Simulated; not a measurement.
# MgNH (singlet): correlated methods under varied settings at distance N1–Mg2 = 2.299 Å

What do other methods and options give for MgNH (singlet) at this geometry, and how long do they take?

Computed with an electronic-structure code, Gaussian basis. Level: the settings change from run to run.

41 further runs of the same task are left out: 14 for a known fault of the program, 22 that didn't finish, 5 set aside as unsound or not needed.

### Step 1. The system

The geometry derives from a PBE0/def2-TZVP stationary point (not a proven minimum). One bond is set to the value named and the two fragments are kept rigid.

3 atoms, charge 0, spin multiplicity 1.

Atoms are counted from 1 here; the program's logs count them from 0.

Bond lengths: N1–Mg2 2.299 Å, N1–H3 1.028 Å. Angles: Mg2–N1–H3 110.2°.

### Step 2. CISD/6-31++G**

File in.yaml:

```yaml
crystal:
  periodic: [false, false, false]
  atoms:
    - {symbol: N, position_ang: [0.000000, -0.142865, 1.404965]}
    - {symbol: Mg, position_ang: [0.000000, 0.049636, -0.885962]}
    - {symbol: H, position_ang: [0.000000, 0.788397, 1.839779]}
basis:
  gaussian: {orbitals: "6-31++G**"}
correlation: {active_space: {ras: {orbitals: [10, 0, 38], electrons: 20, max_holes: 2, max_particles: 2}, fixed_orbitals: true}}
output: {forces: true}
```

Run with:

```
$ dft run in.yaml --threads 1 --pin off --events-out ev --progress --plain --max-ram 2393MiB
```

The program printed:

```text
Functional definition: HF
  name "HF"
  cite "Fock, Z. Phys. 61, 126 (1930) doi:10.1007/BF01340294"
  parent pbe
  exchange = exact_x
  correlation = 0
409 factors; integrals over basis functions are off by at most 5.9e-4 eV
mean field evaluation 1: about -6915.9710 eV, gradient 5.1e1 eV
mean field evaluation 2: about -6915.9768 eV, gradient 5.1e1 eV
mean field evaluation 4: about -6923.2300 eV, gradient 1.3e1 eV
mean field evaluation 8: about -6924.7577 eV, gradient 4.1e-1 eV
mean field evaluation 16: about -6923.2003 eV, gradient 7.1e0 eV
mean field evaluation 32: about -6924.5661 eV, gradient 2.7e0 eV
mean field -6924.75936830 eV, -254.4802130145 hartree, gradient 1.3e-6 eV, S^2 0.000000; 7 other end points of the search recorded, 0 dependent functions left out
reference -6924.75936830 eV, -254.4802130145 hartree; 10, 10 occupied and 38, 38 virtual orbitals, 409 factors
state -6930.68753718 eV, -254.6980692028 hartree
the calculation of the forces begins
Total energy: -6930.68753718 eV, -254.6980692028 hartree
Atom 0 at     0.000000    -0.142865     1.404965 Å, force    -0.000000     0.090224    -2.331957 eV/Å
Atom 1 at     0.000000     0.049636    -0.885962 Å, force    -0.000000    -0.145961     2.454167 eV/Å
Atom 2 at     0.000000     0.788397     1.839779 Å, force     0.000000     0.055737    -0.122210 eV/Å
Dipole moment:     0.000000     0.187800    -1.104740 e Å
```

Run time: 6 s. Hardware: 1 thread of Arm Neoverse V2, shared host; peak memory 0.25 GiB.

From the report: 112,015 determinants.

### Step 3. MRCISD+Q(relaxed)(4,7)/6-31G

File in.yaml:

```yaml
crystal:
  periodic: [false, false, false]
  atoms:
    - {symbol: N, position_ang: [0.000000, -0.142865, 1.404965]}
    - {symbol: Mg, position_ang: [0.000000, 0.049636, -0.885962]}
    - {symbol: H, position_ang: [0.000000, 0.788397, 1.839779]}
basis:
  gaussian: {orbitals: 6-31G}
correlation: {method: fic_mrcisd_q_relaxed, electrons: outside_noble_gas, active_space: {window: {electrons: 4, orbitals: 7}}}
```

The command is unchanged.

The program printed (excerpt; [...] marks lines left out):

```text
Functional definition: HF
  name "HF"
  cite "Fock, Z. Phys. 61, 126 (1930) doi:10.1007/BF01340294"
  parent pbe
[...]
296 factors; integrals over basis functions are off by at most 3.0e-4 eV
[...]
mean field -6924.01771814 eV, -254.4529578740 hartree, gradient 6.4e-6 eV, S^2 0.000000; 10 other end points of the search recorded, 0 dependent functions left out; unrestricted orbitals would lower it
reference -6924.01771814 eV, -254.4529578740 hartree; 10, 10 occupied and 14, 14 virtual orbitals, 296 factors
state -6926.79117256 eV, -254.5548804440 hartree
contracted CI cycle   1: correlation 0.00000000 eV, 0.0000000000 hartree, residual 1.14e1 eV
contracted CI cycle   2: correlation -1.80776388 eV, -0.0664340973 hartree, residual 3.23e0 eV
contracted CI cycle   3: correlation -2.02098673 eV, -0.0742698924 hartree, residual 1.57e0 eV
contracted CI cycle   4: correlation -2.08518398 eV, -0.0766290978 hartree, residual 9.19e-1 eV
[...]
contracted CI cycle   7: correlation -2.15282943 eV, -0.0791150222 hartree, residual 6.23e-2 eV
contracted CI cycle   8: correlation -2.15291843 eV, -0.0791182930 hartree, residual 2.79e-2 eV
contracted CI cycle   9: correlation -2.15293542 eV, -0.0791189176 hartree, residual 1.50e-2 eV
contracted CI cycle  10: correlation -2.15294112 eV, -0.0791191268 hartree, residual 7.79e-3 eV
contracted CI cycle  11: correlation -2.15294294 eV, -0.0791191939 hartree, residual 4.26e-3 eV
contracted CI cycle  12: correlation -2.15294347 eV, -0.0791192131 hartree, residual 2.32e-3 eV
contracted CI cycle  13: correlation -2.15294360 eV, -0.0791192179 hartree, residual 1.17e-3 eV
state -6926.77248553 eV, -254.5541937082 hartree; corrected -6929.02352846 eV, -254.6369180101 hartree
state -6926.77248553 eV, -254.5541937082 hartree; corrected -6929.02352846 eV, -254.6369180101 hartree
WARN: the results are in doubt because another end's mean lies 0.019 eV lower, and its corrected mean 0.002 eV higher
Total energy: -6929.02352846 eV, -254.6369180101 hartree
In doubt: another end's mean lies 0.019 eV lower, and its corrected mean 0.002 eV higher
```

It took 4.7 s on 1 thread of Arm Neoverse V2, shared host.

From the report: 216 determinants; active occupations 1.95, 1.00, 0.99, 0.04, 0.01, 0.00, 0.00. The program marks this result as in doubt; its last lines say why.

### Step 4. CISDT/6-31G

File in.yaml:

```yaml
crystal:
  periodic: [false, false, false]
  atoms:
    - {symbol: N, position_ang: [0.000000, -0.142865, 1.404965]}
    - {symbol: Mg, position_ang: [0.000000, 0.049636, -0.885962]}
    - {symbol: H, position_ang: [0.000000, 0.788397, 1.839779]}
basis:
  gaussian: {orbitals: 6-31G, point_charges: [{charge: 0.50, position_ang: [2.943, -0.505, 0.558]}]}
correlation: {active_space: {ras: {orbitals: [4, 0, 14], electrons: 8, max_holes: 3, max_particles: 3}, fixed_orbitals: true}}
output: {forces: true}
```

Launched as before.

The program printed (excerpt; [...] marks lines left out):

```text
Functional definition: HF
  name "HF"
  cite "Fock, Z. Phys. 61, 126 (1930) doi:10.1007/BF01340294"
  parent pbe
[...]
296 factors; integrals over basis functions are off by at most 3.0e-4 eV
[...]
mean field -6924.35563219 eV, -254.4653759860 hartree, gradient 2.5e-6 eV, S^2 0.000000; 8 other end points of the search recorded, 0 dependent functions left out
reference -6924.35563219 eV, -254.4653759860 hartree; 10, 10 occupied and 14, 14 virtual orbitals, 296 factors
state -6928.76893554 eV, -254.6275618929 hartree
[...]
Total energy: -6928.76893554 eV, -254.6275618929 hartree
Atom 0 at     0.000000    -0.142865     1.404965 Å, force     0.470675    -0.342201    -2.735815 eV/Å
Atom 1 at     0.000000     0.049636    -0.885962 Å, force    -0.130302    -0.211172     2.176942 eV/Å
Atom 2 at     0.000000     0.788397     1.839779 Å, force    -0.083287     0.556617     0.395759 eV/Å
Dipole moment:    -0.451530     0.230405    -0.762243 e Å
```

Wall time 0.75 s (1 thread of Arm Neoverse V2, shared host).

From the report: 68,405 determinants.

### Step 5. CASSCF(6,5)/6-31G

File in.yaml:

```yaml
crystal:
  periodic: [false, false, false]
  atoms:
    - {symbol: N, position_ang: [0.000000, -0.142865, 1.404965]}
    - {symbol: Mg, position_ang: [0.000000, 0.049636, -0.885962]}
    - {symbol: H, position_ang: [0.000000, 0.788397, 1.839779]}
basis:
  gaussian: {orbitals: 6-31G}
correlation: {active_space: {window: {electrons: 6, orbitals: 5}}}
```

Same command.

The program printed:

```text
Functional definition: HF
  name "HF"
  cite "Fock, Z. Phys. 61, 126 (1930) doi:10.1007/BF01340294"
  parent pbe
  exchange = exact_x
  correlation = 0
296 factors; integrals over basis functions are off by at most 3.0e-4 eV
mean field evaluation 1: about -6916.1760 eV, gradient 4.6e1 eV
mean field evaluation 2: about -6916.1818 eV, gradient 4.6e1 eV
mean field evaluation 4: about -6923.0380 eV, gradient 7.0e0 eV
mean field evaluation 8: about -6924.0161 eV, gradient 3.0e-1 eV
mean field evaluation 16: about -6920.0555 eV, gradient 9.3e0 eV
mean field evaluation 32: about -6924.0040 eV, gradient 1.4e0 eV
mean field evaluation 64: about -6924.0142 eV, gradient 1.2e-1 eV
mean field evaluation 96: about -6923.0006 eV, gradient 7.7e-6 eV
mean field -6924.01771814 eV, -254.4529578740 hartree, gradient 6.4e-6 eV, S^2 0.000000; 10 other end points of the search recorded, 0 dependent functions left out
reference -6924.01771814 eV, -254.4529578740 hartree; 10, 10 occupied and 14, 14 virtual orbitals, 296 factors
state -6926.50888523 eV, -254.5445065757 hartree
Total energy: -6926.50888523 eV, -254.5445065757 hartree
```

Run time: 0.78 s. Hardware: 1 thread of Arm Neoverse V2, shared host.

From the report: 100 determinants; active occupations 2.00, 1.98, 1.00, 1.00, 0.02.

### Step 6. CISDT/6-31G

Changes to in.yaml since step 5:

```diff
@@ -7,3 +7,3 @@
 basis:
-  gaussian: {orbitals: 6-31G}
-correlation: {active_space: {window: {electrons: 6, orbitals: 5}}}
+  gaussian: {orbitals: 6-31G, point_charges: [{charge: 0.50, position_ang: [4.700, -0.783, 0.171]}]}
+correlation: {active_space: {ras: {orbitals: [4, 0, 14], electrons: 8, max_holes: 3, max_particles: 3}, fixed_orbitals: true}}
```

The command is unchanged.

The program printed:

```text
Functional definition: HF
  name "HF"
  cite "Fock, Z. Phys. 61, 126 (1930) doi:10.1007/BF01340294"
  parent pbe
  exchange = exact_x
  correlation = 0
296 factors; integrals over basis functions are off by at most 3.0e-4 eV
mean field evaluation 1: about -6916.2621 eV, gradient 4.6e1 eV
mean field evaluation 2: about -6916.2680 eV, gradient 4.6e1 eV
mean field evaluation 4: about -6923.0886 eV, gradient 7.2e0 eV
mean field evaluation 8: about -6924.0852 eV, gradient 3.5e-1 eV
mean field evaluation 16: about -6924.0949 eV, gradient 1.2e-6 eV
mean field evaluation 32: about -6924.0885 eV, gradient 9.1e-1 eV
mean field evaluation 64: about -6924.0412 eV, gradient 1.5e0 eV
mean field -6924.09490097 eV, -254.4557942907 hartree, gradient 2.3e-6 eV, S^2 0.000000; 8 other end points of the search recorded, 0 dependent functions left out
reference -6924.09490097 eV, -254.4557942907 hartree; 10, 10 occupied and 14, 14 virtual orbitals, 296 factors
state -6928.51576313 eV, -254.6182579785 hartree
Total energy: -6928.51576313 eV, -254.6182579785 hartree
```

Run time: 0.6 s. Hardware: 1 thread of Arm Neoverse V2, shared host.

From the report: 68,405 determinants.

### Step 7. CCSDT on UHF/6-31G*

File in.yaml:

```yaml
crystal:
  periodic: [false, false, false]
  atoms:
    - {symbol: N, position_ang: [0.000000, -0.142865, 1.404965]}
    - {symbol: Mg, position_ang: [0.000000, 0.049636, -0.885962]}
    - {symbol: H, position_ang: [0.000000, 0.788397, 1.839779]}
basis:
  gaussian: {orbitals: "6-31G*"}
magnetization: {spin_polarized: true, initial_magnetization: 0}
correlation: {method: ccsdt, electrons: outside_noble_gas}
accuracy: high
```

Launched as before.

The program printed (excerpt; [...] marks lines left out):

```text
Functional definition: HF
  name "HF"
  cite "Fock, Z. Phys. 61, 126 (1930) doi:10.1007/BF01340294"
  parent pbe
[...]
638 factors; integrals over basis functions are off by at most 3.1e-9 eV
[...]
mean field -6926.55796770 eV, -254.5463103233 hartree, gradient 2.6e-8 eV, S^2 1.013591; 16 other end points of the search recorded, 0 dependent functions left out
determinant -6926.55796770 eV, -254.5463103233 hartree, with singles and doubles -6931.17000703 eV, -254.7157996427 hartree
determinant -6925.93590531 eV, -254.5234499521 hartree, with singles and doubles -6930.59594487 eV, -254.6947032473 hartree
determinant -6924.45862357 eV, -254.4691608495 hartree, with singles and doubles -6930.54408349 eV, -254.6927973766 hartree
determinant -6923.54200094 eV, -254.4354755893 hartree, with singles and doubles -6930.10306308 eV, -254.6765901757 hartree
determinant -6923.41807285 eV, -254.4309213161 hartree, with singles and doubles -6928.36612039 eV, -254.6127587091 hartree
6 core orbitals not correlated: weight in the atoms' cores, before any rotation towards them, 1.000 or more for the frozen orbitals, at most 0.000 for the correlated occupied ones
reference -6926.55796770 eV, -254.5463103233 hartree; 4, 4 occupied and 26, 26 virtual orbitals, 638 factors
second order -4.09641186 eV of doubles, -0.00000000 eV of singles
cycle   1  -4.37360207 eV  change   -2.8e-1 eV  update   7.6e-2
[...]
cycle  79  -4.94455412 eV  change  -5.2e-10 eV  update  3.4e-10
WARN: the results are in doubt because among natural orbitals full CI differs from the method by +0.366 eV
Total energy: -6931.50252182 eV, -254.7280193358 hartree
In doubt: among natural orbitals full CI differs from the method by +0.366 eV
```

Run time: 14 s. Hardware: 1 thread of Arm Neoverse V2, shared host.

From the report: ⟨S²⟩ of the determinant 1.014 (pure singlet: 0.00); correlation -4.9446 eV; T1 0.064; largest double amplitude 0.71. The determinant is far from a pure spin state, so its energy mixes those of several spin states (harmless only where they are near-degenerate, as at dissociation). The program marks this result as in doubt; its last lines say why.

### Step 8. The runs in one table

Where basis and cores are those of an earlier FCI/6-31G run (-6929.0237 eV), and the state is the same kind, the miss against it is given. † marks a result that the program doubts.

```tsv
level	correlated	functions	energy (eV)	from FCI (meV)	time
CISD/6-31++G**	all	48	-6930.6875		6 s
MRCISD+Q(relaxed)(4,7)/6-31G †	outside noble gas	24	-6929.0235	0.2	4.7 s
CISDT/6-31G (beside a point charge)	outside noble gas	24	-6928.7689		0.75 s
CASSCF(6,5)/6-31G		24	-6926.5089	2514.9	0.78 s
CISDT/6-31G (beside a point charge)	outside noble gas	24	-6928.5158		0.6 s
CCSDT on UHF/6-31G* †	outside noble gas	36	-6931.5025		14 s
```

### Step 9. Outcome

| quantity | value |
| --- | --- |
| runs | 6 |
| quickest | CISDT/6-31G (beside a point charge), 0.6 s |
| slowest | CCSDT on UHF/6-31G* †, 14 s |

What this shows: Total energies in different bases, with other cores or another treatment of relativity can't be set against each other. CCSDT on UHF/6-31G* † took 23 times as long as CISDT/6-31G (beside a point charge); the jobs differ in more than the method. Hartree-Fock, CASSCF and CASCI lack dynamic correlation by design.
